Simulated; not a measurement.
# SiNH₃ (singlet): one geometry, many settings at distance Si1–H3 = 1.872 Å

Aim: run SiNH₃ (singlet) at one geometry under a spread of methods and options, and see what each costs and gives.

Computed with an electronic-structure code, Gaussian basis. Level: the settings change from run to run.

27 further runs of the same task are left out: 2 for a known fault of the program, 17 that didn't finish, 8 set aside as unsound or not needed.

## 1. The system

The geometry derives from a PBE0/def2-TZVP stationary point (not a proven minimum). One bond is set to the value named and the two fragments are kept rigid.

5 atoms, charge 0, spin multiplicity 1.

Atoms are counted from 1 here; the program's logs count them from 0.

Bond lengths: Si1–N2 1.707 Å, N2–H4 1.008 Å, N2–H5 1.008 Å. Angles: Si1–N2–H4 126.3°, Si1–N2–H5 121.7°, H4–N2–H5 112.0°.

## 2. CCSD(T)/6-31G

Input file in.yaml:

```yaml
crystal:
  periodic: [false, false, false]
  atoms:
    - {symbol: Si, position_ang: [0.000000, -0.088632, 0.623452]}
    - {symbol: N, position_ang: [0.000000, 0.041898, -1.078578]}
    - {symbol: H, position_ang: [0.000000, 1.762896, 0.899548]}
    - {symbol: H, position_ang: [0.000000, 0.897690, -1.611209]}
    - {symbol: H, position_ang: [0.000000, -0.773173, -1.672070]}
basis:
  gaussian: {orbitals: 6-31G}
magnetization: {spin_polarized: false}
hamiltonian: {xc: {name: r2SCAN}}
correlation: {method: ccsd_t, electrons: all}
```

Command:

```console
dft run in.yaml --threads 1 --pin off --events-out ev --progress --plain --max-ram 2393MiB
```

Output:

```text
Functional definition: r2SCAN
  name "r2SCAN"
  cite "Furness, Kaplan, Ning, Perdew & Sun, J. Phys. Chem. Lett. 11, 8208 (2020) doi:10.1021/acs.jpclett.0c02405"
  cite "Furness, Kaplan, Ning, Perdew & Sun, J. Phys. Chem. Lett. 11, 9248 (2020) doi:10.1021/acs.jpclett.0c03077"
  parent r2scan
  parameter k0 = 0.174
  parameter k1 = 0.065
  parameter a1 = 4.9479
  exchange = r2scan_x(k0 = k0, k1 = k1, a1 = a1)
  correlation = r2scan_c
368 factors; integrals over basis functions are off by at most 2.4e-4 eV
mean field evaluation 1: about -9406.1112 eV, gradient 5.4e1 eV
mean field evaluation 2: about -9406.1049 eV, gradient 5.4e1 eV
mean field evaluation 4: about -9411.2941 eV, gradient 1.5e1 eV
mean field evaluation 8: about -9412.2166 eV, gradient 2.7e-1 eV
mean field evaluation 16: about -9412.2170 eV, gradient 4.3e-6 eV
mean field -9412.21701103 eV, -345.8925953254 hartree, gradient 4.3e-6 eV, S^2 0.000000; 0 other end points of the search recorded, 0 dependent functions left out
reference -9388.23695085 eV, -345.0113443682 hartree; 12, 12 occupied and 16, 16 virtual orbitals, 368 factors
second order -4.88052731 eV of doubles, -0.24965873 eV of singles
cycle   1  -5.18005723 eV  change   -6.0e-2 eV  update   8.3e-2
cycle   2  -5.39861039 eV  change   -2.2e-1 eV  update   3.0e-2
cycle   3  -5.48893159 eV  change   -9.0e-2 eV  update   1.3e-2
cycle   4  -5.48892718 eV  change    4.4e-6 eV  update   3.2e-3
cycle   5  -5.49010877 eV  change   -1.2e-3 eV  update   1.2e-3
cycle   6  -5.48977724 eV  change    3.3e-4 eV  update   3.6e-4
cycle   7  -5.48968452 eV  change    9.3e-5 eV  update   9.8e-5
cycle   8  -5.48967909 eV  change    5.4e-6 eV  update   2.7e-5
perturbative correction -0.14070756 eV, -0.0051709074 hartree
Total energy: -9393.86733750 eV, -345.2182572613 hartree
```

It took 1.8 s on 1 thread of Arm Neoverse V1, shared host.

From the report: correlation -5.6304 eV; T1 0.009; largest double amplitude 0.08. The orbitals are Kohn-Sham ones, so correlation energy and T1 don't compare with those on Hartree-Fock orbitals.

## 3. CASSCF(2,4)/cc-pVDZ

in.yaml: that of step 2 with these lines changed.

```diff
@@ -9,5 +9,4 @@
 basis:
-  gaussian: {orbitals: 6-31G}
-magnetization: {spin_polarized: false}
-hamiltonian: {xc: {name: r2SCAN}}
-correlation: {method: ccsd_t, electrons: all}
+  gaussian: {orbitals: cc-pVDZ}
+hamiltonian: {pseudopotentials: {relativity: none}}
+correlation: {active_space: {window: {electrons: 2, orbitals: 4}, states: [{multiplicity: 1, weights: [1, 1, 0.5]}, {multiplicity: 3, weights: [1]}], root: 1}}
```

Launched as before.

Output:

```text
Functional definition: HF
  name "HF"
  cite "Fock, Z. Phys. 61, 126 (1930) doi:10.1007/BF01340294"
  parent pbe
  exchange = exact_x
  correlation = 0
908 factors; integrals over basis functions are off by at most 2.3e-7 eV
mean field evaluation 1: about -9388.5570 eV, gradient 2.7e1 eV
mean field evaluation 2: about -9388.5589 eV, gradient 2.7e1 eV
mean field evaluation 4: about -9390.3041 eV, gradient 2.2e0 eV
mean field evaluation 8: about -9390.3262 eV, gradient 7.0e-4 eV
mean field -9390.32618660 eV, -345.0881223659 hartree, gradient 2.5e-6 eV, S^2 0.000000; 0 other end points of the search recorded, 0 dependent functions left out
reference -9390.32618660 eV, -345.0881223659 hartree; 12, 12 occupied and 35, 35 virtual orbitals, 908 factors
state -9390.75092320 eV, -345.1037311481 hartree
state -9386.76025201 eV, -344.9570766869 hartree
state -9383.60496982 eV, -344.8411222051 hartree
state -9387.47733566 eV, -344.9834290248 hartree
Total energy: -9386.76025201 eV, -344.9570766869 hartree
```

Wall time 3.4 s (1 thread of Arm Neoverse V1, shared host).

From the report: 16 determinants; active occupations (of the averaged states) 1.25, 0.57, 0.15, 0.02.

## 4. MP2 on RHF/cc-pVDZ

in.yaml: that of step 3 with these lines changed.

```diff
@@ -10,3 +10,3 @@
   gaussian: {orbitals: cc-pVDZ}
-hamiltonian: {pseudopotentials: {relativity: none}}
-correlation: {active_space: {window: {electrons: 2, orbitals: 4}, states: [{multiplicity: 1, weights: [1, 1, 0.5]}, {multiplicity: 3, weights: [1]}], root: 1}}
+magnetization: {spin_polarized: false}
+correlation: {method: mp2, electrons: valence}
```

Same command.

Output:

```text
Functional definition: HF
  name "HF"
  cite "Fock, Z. Phys. 61, 126 (1930) doi:10.1007/BF01340294"
  parent pbe
  exchange = exact_x
  correlation = 0
451 factors; integrals over basis functions are off by at most 1.9e-3 eV
mean field evaluation 1: about -9388.5572 eV, gradient 2.7e1 eV
mean field evaluation 2: about -9388.5589 eV, gradient 2.7e1 eV
mean field evaluation 4: about -9390.3039 eV, gradient 2.2e0 eV
mean field evaluation 8: about -9390.3261 eV, gradient 7.0e-4 eV
mean field -9390.32611978 eV, -345.0881199101 hartree, gradient 2.5e-6 eV, S^2 0.000000; 0 other end points of the search recorded, 0 dependent functions left out
6 core orbitals not correlated: weight in the atoms' cores, before any rotation towards them, 1.000 or more for the frozen orbitals, at most 0.000 for the correlated occupied ones
reference -9390.32611978 eV, -345.0881199101 hartree; 6, 6 occupied and 35, 35 virtual orbitals, 451 factors
second order -7.12616588 eV of doubles, -0.00000000 eV of singles
Total energy: -9397.45228566 eV, -345.3500016760 hartree
```

Run time: 0.27 s. Hardware: 1 thread of Arm Neoverse V1, shared host.

## 5. CCSD on UHF/def2-SVP

in.yaml: that of step 4 with these lines changed.

```diff
@@ -9,4 +9,5 @@
 basis:
-  gaussian: {orbitals: cc-pVDZ}
-magnetization: {spin_polarized: false}
-correlation: {method: mp2, electrons: valence}
+  gaussian: {orbitals: def2-SVP}
+magnetization: {spin_polarized: true, initial_magnetization: 0}
+correlation: {method: ccsd, electrons: outside_noble_gas}
+accuracy: high
```

Launched as before.

Output, cut to the lines that bear on the results:

```text
Functional definition: HF
  name "HF"
  cite "Fock, Z. Phys. 61, 126 (1930) doi:10.1007/BF01340294"
  parent pbe
[...]
974 factors; integrals over basis functions are off by at most 3.6e-9 eV
[...]
mean field -9386.60436980 eV, -344.9513481212 hartree, gradient 2.8e-8 eV, S^2 0.000000; 5 other end points of the search recorded, 0 dependent functions left out
determinant -9386.60436980 eV, -344.9513481212 hartree, with singles and doubles -9394.50779561 eV, -345.2417936625 hartree
determinant -9384.05236375 eV, -344.8575636287 hartree, with singles and doubles -9391.42368676 eV, -345.1284547527 hartree
6 core orbitals not correlated: weight in the atoms' cores, before any rotation towards them, 1.000 or more for the frozen orbitals, at most 0.000 for the correlated occupied ones
reference -9386.60436980 eV, -344.9513481212 hartree; 6, 6 occupied and 35, 35 virtual orbitals, 974 factors
second order -7.06082849 eV of doubles, -0.00000000 eV of singles
cycle   1  -7.90319045 eV  change    2.4e-4 eV  update   6.1e-4
[...]
cycle  17  -7.90315336 eV  change  -8.2e-11 eV  update  5.9e-10
Total energy: -9394.50752316 eV, -345.2417836501 hartree
```

Run time: 3.4 s. Hardware: 1 thread of Arm Neoverse V1, shared host.

From the report: ⟨S²⟩ of the determinant 0.000 (pure singlet: 0.00); correlation -7.9032 eV; T1 0.019; largest double amplitude 0.08.

## 6. CASSCF(2,7)/cc-pVDZ

in.yaml: that of step 5 with these lines changed.

```diff
@@ -9,5 +9,5 @@
 basis:
-  gaussian: {orbitals: def2-SVP}
-magnetization: {spin_polarized: true, initial_magnetization: 0}
-correlation: {method: ccsd, electrons: outside_noble_gas}
-accuracy: high
+  gaussian: {orbitals: cc-pVDZ}
+correlation: {active_space: {window: {electrons: 2, orbitals: 7}}}
+scf: {lower_state_search: off}
+output: {forces: true}
```

Launched as before.

Output, cut to the lines that bear on the results:

```text
Functional definition: HF
  name "HF"
  cite "Fock, Z. Phys. 61, 126 (1930) doi:10.1007/BF01340294"
  parent pbe
[...]
451 factors; integrals over basis functions are off by at most 1.9e-3 eV
[...]
mean field -9390.32611978 eV, -345.0881199101 hartree, gradient 2.5e-6 eV, S^2 0.000000; 0 other end points of the search recorded, 0 dependent functions left out
reference -9390.32611978 eV, -345.0881199101 hartree; 12, 12 occupied and 35, 35 virtual orbitals, 451 factors
state -9391.23977953 eV, -345.1216962869 hartree
[...]
Total energy: -9391.23977953 eV, -345.1216962869 hartree
Atom 0 at     0.000000    -0.088632     0.623452 Å, force    -0.000000     2.702038     0.530675 eV/Å
Atom 1 at     0.000000     0.041898    -1.078578 Å, force     0.000000     0.022417    -0.485674 eV/Å
Atom 2 at     0.000000     1.762896     0.899548 Å, force     0.000000    -2.649051    -0.350938 eV/Å
Atom 3 at     0.000000     0.897690    -1.611209 Å, force     0.000000    -0.272663     0.185259 eV/Å
Atom 4 at     0.000000    -0.773173    -1.672070 Å, force    -0.000000     0.197259     0.120678 eV/Å
Dipole moment:    -0.000000    -0.217716    -0.440493 e Å
Checks for a lower state left out: stability, starts, cluster_reference, orbital_swaps, neighbouring_geometries, increment
```

Wall time 2.1 s (1 thread of Arm Neoverse V1, shared host).

From the report: 49 determinants; active occupations 1.92, 0.05, 0.02, 0.01, 0.00, 0.00, 0.00.

## 7. CASSCF(2,7)/cc-pVDZ

in.yaml: that of step 6 with these lines changed.

```diff
@@ -10,4 +10,3 @@
   gaussian: {orbitals: cc-pVDZ}
-correlation: {active_space: {window: {electrons: 2, orbitals: 7}}}
-scf: {lower_state_search: off}
+correlation: {active_space: {window: {electrons: 2, orbitals: 7}, states: [{multiplicity: 1, weights: [1, 0.5]}, {multiplicity: 3, weights: [1]}]}}
 output: {forces: true}
```

Launched as before.

Output, cut to the lines that bear on the results:

```text
Functional definition: HF
  name "HF"
  cite "Fock, Z. Phys. 61, 126 (1930) doi:10.1007/BF01340294"
  parent pbe
[...]
908 factors; integrals over basis functions are off by at most 2.3e-7 eV
[...]
mean field -9390.32618660 eV, -345.0881223659 hartree, gradient 2.5e-6 eV, S^2 0.000000; 0 other end points of the search recorded, 0 dependent functions left out
reference -9390.32618660 eV, -345.0881223659 hartree; 12, 12 occupied and 35, 35 virtual orbitals, 908 factors
state -9391.02688473 eV, -345.1138725471 hartree
state -9386.36677743 eV, -344.9426167625 hartree
state -9388.33207940 eV, -345.0148402780 hartree
[...]
Total energy: -9389.01694114 eV, -345.0400084825 hartree
Atom 0 at     0.000000    -0.088632     0.623452 Å, force    -0.000000     3.825278     0.734955 eV/Å
Atom 1 at     0.000000     0.041898    -1.078578 Å, force    -0.000000    -0.776714    -1.284815 eV/Å
Atom 2 at     0.000000     1.762896     0.899548 Å, force     0.000000    -3.100363     0.092190 eV/Å
Atom 3 at     0.000000     0.897690    -1.611209 Å, force     0.000000    -0.244255     0.384551 eV/Å
Atom 4 at     0.000000    -0.773173    -1.672070 Å, force     0.000000     0.296054     0.073119 eV/Å
Dipole moment:    -0.000000    -0.217553    -0.323163 e Å
```

Run time: 3 s. Hardware: 1 thread of Arm Neoverse V1, shared host.

From the report: 49 determinants; active occupations (of the averaged states) 1.36, 0.61, 0.01, 0.01, 0.01, 0.00, 0.00.

## 8. MP2 on UHF/6-31G*

in.yaml: that of step 7 with these lines changed.

```diff
@@ -9,4 +9,6 @@
 basis:
-  gaussian: {orbitals: cc-pVDZ}
-correlation: {active_space: {window: {electrons: 2, orbitals: 7}, states: [{multiplicity: 1, weights: [1, 0.5]}, {multiplicity: 3, weights: [1]}]}}
+  gaussian: {orbitals: "6-31G*"}
+magnetization: {spin_polarized: true, initial_magnetization: 0}
+correlation: {method: mp2, electrons: valence}
+scf: {lower_state_search: off}
 output: {forces: true}
```

Same command.

Output, cut to the lines that bear on the results:

```text
Functional definition: HF
  name "HF"
  cite "Fock, Z. Phys. 61, 126 (1930) doi:10.1007/BF01340294"
  parent pbe
[...]
399 factors; integrals over basis functions are off by at most 1.4e-3 eV
[...]
mean field -9389.65624378 eV, -345.0635024212 hartree, gradient 2.4e-6 eV, S^2 0.000000; 0 other end points of the search recorded, 0 dependent functions left out
6 core orbitals not correlated: weight in the atoms' cores, before any rotation towards them, 1.000 or more for the frozen orbitals, at most 0.000 for the correlated occupied ones
reference -9389.65624378 eV, -345.0635024212 hartree; 6, 6 occupied and 28, 28 virtual orbitals, 399 factors
second order -6.56201383 eV of doubles, -0.00000000 eV of singles
[...]
Total energy: -9396.21825760 eV, -345.3046519814 hartree
Atom 0 at     0.000000    -0.088632     0.623452 Å, force    -0.000000     2.516258     0.697772 eV/Å
Atom 1 at     0.000000     0.041898    -1.078578 Å, force     0.000000     0.087687    -0.024501 eV/Å
Atom 2 at     0.000000     1.762896     0.899548 Å, force    -0.000000    -2.573675    -0.412779 eV/Å
Atom 3 at     0.000000     0.897690    -1.611209 Å, force    -0.000000     0.265123    -0.110753 eV/Å
Atom 4 at     0.000000    -0.773173    -1.672070 Å, force    -0.000000    -0.295393    -0.149739 eV/Å
Dipole moment:    -0.000000    -0.109823    -0.546202 e Å
Checks for a lower state left out: starts, cluster_reference, orbital_swaps, neighbouring_geometries, increment
```

Run time: 0.48 s. Hardware: 1 thread of Arm Neoverse V1, shared host.

From the report: ⟨S²⟩ of the determinant 0.000 (pure singlet: 0.00).

## 9. CCSD on UHF/6-31G

in.yaml: that of step 8 with these lines changed.

```diff
@@ -9,6 +9,5 @@
 basis:
-  gaussian: {orbitals: "6-31G*"}
+  gaussian: {orbitals: 6-31G}
 magnetization: {spin_polarized: true, initial_magnetization: 0}
-correlation: {method: mp2, electrons: valence}
-scf: {lower_state_search: off}
-output: {forces: true}
+correlation: {method: ccsd, electrons: outside_noble_gas}
+scf: {lower_state_search: light}
```

Launched as before.

Output, cut to the lines that bear on the results:

```text
Functional definition: HF
  name "HF"
  cite "Fock, Z. Phys. 61, 126 (1930) doi:10.1007/BF01340294"
  parent pbe
[...]
368 factors; integrals over basis functions are off by at most 2.4e-4 eV
[...]
mean field -9388.55295399 eV, -345.0229572695 hartree, gradient 1.3e-6 eV, S^2 0.000000; 5 other end points of the search recorded, 0 dependent functions left out
determinant -9388.55295399 eV, -345.0229572695 hartree, with singles and doubles -9393.61991122 eV, -345.2091645132 hartree
determinant -9386.03281933 eV, -344.9303440287 hartree, with singles and doubles -9390.64338212 eV, -345.0997790862 hartree
6 core orbitals not correlated: weight in the atoms' cores, before any rotation towards them, 1.000 or more for the frozen orbitals, at most 0.000 for the correlated occupied ones
reference -9388.55295399 eV, -345.0229572695 hartree; 6, 6 occupied and 16, 16 virtual orbitals, 368 factors
second order -4.41620117 eV of doubles, -0.00000000 eV of singles
cycle   1  -5.06661348 eV  change    3.4e-4 eV  update   4.8e-4
[...]
cycle   6  -5.06648141 eV  change   -1.2e-5 eV  update   2.0e-6
Total energy: -9393.61943541 eV, -345.2091470272 hartree
```

It took 0.66 s on 1 thread of Arm Neoverse V1, shared host.

From the report: ⟨S²⟩ of the determinant 0.000 (pure singlet: 0.00); correlation -5.0665 eV; T1 0.021; largest double amplitude 0.08.

## 10. CASSCF(4,3)/cc-pVDZ

in.yaml: that of step 9 with these lines changed.

```diff
@@ -9,5 +9,3 @@
 basis:
-  gaussian: {orbitals: 6-31G}
-magnetization: {spin_polarized: true, initial_magnetization: 0}
-correlation: {method: ccsd, electrons: outside_noble_gas}
-scf: {lower_state_search: light}
+  gaussian: {orbitals: cc-pVDZ}
+correlation: {active_space: {window: {electrons: 4, orbitals: 3}, states: [{multiplicity: 1, weights: [1, 0.5, 1]}], root: 2}}
```

Same command.

Output:

```text
Functional definition: HF
  name "HF"
  cite "Fock, Z. Phys. 61, 126 (1930) doi:10.1007/BF01340294"
  parent pbe
  exchange = exact_x
  correlation = 0
908 factors; integrals over basis functions are off by at most 2.3e-7 eV
mean field evaluation 1: about -9388.5570 eV, gradient 2.7e1 eV
mean field evaluation 2: about -9388.5589 eV, gradient 2.7e1 eV
mean field evaluation 4: about -9390.3041 eV, gradient 2.2e0 eV
mean field evaluation 8: about -9390.3262 eV, gradient 7.0e-4 eV
mean field -9390.32618660 eV, -345.0881223659 hartree, gradient 2.5e-6 eV, S^2 0.000000; 0 other end points of the search recorded, 0 dependent functions left out
reference -9390.32618660 eV, -345.0881223659 hartree; 12, 12 occupied and 35, 35 virtual orbitals, 908 factors
state -9390.37608595 eV, -345.0899561333 hartree
state -9386.03011528 eV, -344.9302446568 hartree
state -9383.61556439 eV, -344.8415115481 hartree
Total energy: -9383.61556439 eV, -344.8415115481 hartree
```

It took 2.6 s on 1 thread of Arm Neoverse V1, shared host.

From the report: 9 determinants; active occupations (of the averaged states) 1.78, 1.59, 0.63.

## 11. All runs side by side

Where basis and cores are those of an earlier RCCSDT(Q)/cc-pVDZ run (-9398.5819 eV), and the state is the same kind, the miss against it is given.

```
                                             level         correlated  functions  energy (eV)  from RCCSDT(Q) (meV)    time
                CCSD(T)/6-31G (on r2SCAN orbitals)                all         28   -9393.8673                         1.8 s
CASSCF(2,4)/cc-pVDZ (excited root 1 of an average)                            47   -9386.7603                         3.4 s
                                MP2 on RHF/cc-pVDZ            valence         47   -9397.4523                1129.6  0.27 s
                              CCSD on UHF/def2-SVP  outside noble gas         47   -9394.5075                         3.4 s
                               CASSCF(2,7)/cc-pVDZ                            47   -9391.2398                7342.1   2.1 s
      CASSCF(2,7)/cc-pVDZ (mean of several states)                            47   -9389.0169                           3 s
                                 MP2 on UHF/6-31G*            valence         40   -9396.2183                        0.48 s
                                 CCSD on UHF/6-31G  outside noble gas         28   -9393.6194                        0.66 s
CASSCF(4,3)/cc-pVDZ (excited root 2 of an average)                            47   -9383.6156                         2.6 s
```

## 12. Outcome

| quantity | value |
| --- | --- |
| runs | 9 |
| quickest | MP2 on RHF/cc-pVDZ, 0.27 s |
| slowest | CCSD on UHF/def2-SVP, 3.4 s |

Total energies in different bases, with other cores or another treatment of relativity can't be set against each other. CCSD on UHF/def2-SVP took 13 times as long as MP2 on RHF/cc-pVDZ; the jobs differ in more than the method. Hartree-Fock, CASSCF and CASCI lack dynamic correlation by design.
